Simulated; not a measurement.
Rock-salt AgBr, relaxed (plane waves) with several semilocal functionals. Each gives its own volume and its own bulk modulus:

```csv
level,V0 (Å³/atom),bulk modulus B0 (GPa),ln V0,ln B0
LDA,21.763,63.3,3.0802,4.1479
PBEsol,22.835,52.3,3.1283,3.9570
PBE-D3(BJ),23.525,47.2,3.1581,3.8544
PBE,24.910,38.7,3.2153,3.6558
revPBE,26.312,30.4,3.2700,3.4144
```

Q: Fit a straight line to ln B0 against ln V0. What does it predict for PBE-D4, whose volume is 23.580 Å³/atom?

A: With x = ln V0 and y = ln B0: means 3.17038 and 3.80590; Σ(Δx Δy) = -0.0835, Σ(Δx²) = 0.0220, so the slope is -3.80. At x = 3.1604 the line gives y = 3.80590 + (-3.80) × (3.1604 − 3.17038) = 3.8438, or 46.7 GPa. The run with PBE-D4 gives 47.1 GPa, +0.9 % from the line. The rows used scatter about it by up to 2.1 %, while the largest value lies 108 % above the smallest. For comparison, PBE's own equation of state has B′ = 5.4, the slope −d ln B/d ln V at a fixed functional.

Measured: 43.8 GPa (measured, 195 K, no zero-point or thermal correction; as tabulated in Jochym and Parlinski (2001), arXiv:1301.6254).

The program's density-functional and Hartree–Fock values are scalar-relativistic unless marked +SOC, with PAW data made under PBE.

The program is a quantum-chemistry and plane-wave code.
